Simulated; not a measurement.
## How the band gap of In2HgTe4 (I-4, No. 82) moves with the method

The reference, 0.86 eV (measured, temperature not stated, not corrected to a static lattice; as tabulated in Kim et al. (2020), doi:10.1038/s41597-020-00723-8), is not set against levels without spin–orbit coupling, which matters for this solid.

```csv
level (code),value (eV)
LDA,0.58
PBEsol,0.68
r²SCAN,(withheld)
HSE06,1.49
PBE0,2.07
```

Question: Some entries are withheld; supply them.

Answer: 
- r²SCAN, value (eV): 1.16

Computed values are for a static lattice. Levels without +SOC have no spin–orbit coupling; where heavier elements are present it shifts gaps, mostly down, and can invert bands.  Values are at the measured cell. Cutoffs and k meshes differ between the levels. The program's density-functional and Hartree–Fock values are scalar-relativistic unless marked +SOC, with PAW data made under PBE.
